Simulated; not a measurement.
# SiH3Cl: geometry and frequencies at several levels

Wanted for SiH3Cl: geometry and frequencies at several levels.

Computed with an electronic-structure code (the levels named in each step, unless a step's input says otherwise).

## (1) Starting point

Bond lengths: Si1–Cl2 2.010 Å, Si1–H3 1.458 Å, Si1–H4 1.460 Å, Si1–H5 1.458 Å. Angles: Cl2–Si1–H3 108.2°, Cl2–Si1–H4 108.1°, Cl2–Si1–H5 108.2°, H3–Si1–H4 110.8°, H3–Si1–H5 110.7°, H4–Si1–H5 110.8°.

Structure file:

```xyz
5

Si   -1.0482   -0.0466   -0.0363
Cl    0.9585    0.0425    0.0332
H    -1.4253   -1.0429   -1.0313
H    -1.5471    1.2733   -0.4097
H    -1.5328   -0.4279    1.2846
```

## (2) A rough first relaxation, PBE-D4/def2-SVP

input.yaml

```yaml
crystal:
  periodic: [false, false, false]
  atoms:
    - { symbol: Si, position_ang: [-1.04821, -0.04656, -0.03629] }
    - { symbol: Cl, position_ang: [0.95846, 0.04255, 0.03319] }
    - { symbol: H, position_ang: [-1.42533, -1.04287, -1.03133] }
    - { symbol: H, position_ang: [-1.54713, 1.27332, -0.4097] }
    - { symbol: H, position_ang: [-1.5328, -0.42785, 1.28462] }
basis:
  gaussian: { orbitals: def2-SVP }
hamiltonian:
  xc: pbe
  dispersion: d4
relax:
  f_tol: 0.03
  max_steps: 200
```

Started as:

```console
> dft run input.yaml --threads 2 --pin off --max-ram 5120MiB --backend cpu --events-out ev --progress --plain --runs-dir out
```

After this run come: Relaxation, HF/STO-3G; Frequencies, HF/STO-3G; Relaxation, HF/6-31G*; Frequencies, HF/6-31G*; Relaxation, LDA/def2-SVP; Frequencies, LDA/def2-SVP; Relaxation, PBE-D4/def2-SVP; Frequencies, PBE-D4/def2-SVP; Relaxation, PBE0-D4/def2-TZVPP; Relaxation, MP2/def2-TZVPP; Frequencies, MP2/def2-TZVPP.

Before running it: what results should come out? Wanted: Si1–Cl2 at MP2/def2-TZVPP; frequencies at MP2/def2-TZVPP.

**Answer**, as computed:

| quantity | value |
| --- | --- |
| Si1–Cl2 at MP2/def2-TZVPP | 2.053 Å |
| frequencies at MP2/def2-TZVPP | 562 to 2327 cm⁻¹ |

In words: The Si–Cl distance spreads over 0.035 Å, from MP2/def2-TZVPP (shortest) to HF/STO-3G. A measured dipole moment of ClH3Si is 1.31 D (NIST CCCBDB Release 22 (SRD 101), experimental dipoles); the calculated 1.28 D misses it by -2.2 %. That is MP2/def2-TZVPP. No mode is imaginary, so the geometry is a minimum.

**Sources of the measured values.**

NIST CCCBDB Release 22 (SRD 101), experimental dipoles reports, for the gas of ClH3Si: dipole moment 1.31 D.

Cost: 12 timed runs behind this (inputs of 5 atoms) took 0.61 to 50 s of wall time each (median 4.4 s), on 2 threads of Intel Xeon Platinum 8259CL (Skylake/Cascade Lake). Among them: PBE-D4/def2-SVP relaxation, 0.61 s; LDA/def2-SVP relaxation, 2 s; LDA/def2-SVP vibrational analysis, 5.3 s; PBE0-D4/def2-TZVPP relaxation, 9.4 s; MP2/def2-TZVPP relaxation, 17 s; MP2/def2-TZVPP vibrational analysis, 50 s. Each time covers all that its run computed. The hosts were shared, so the times are rough. The program was a development build.
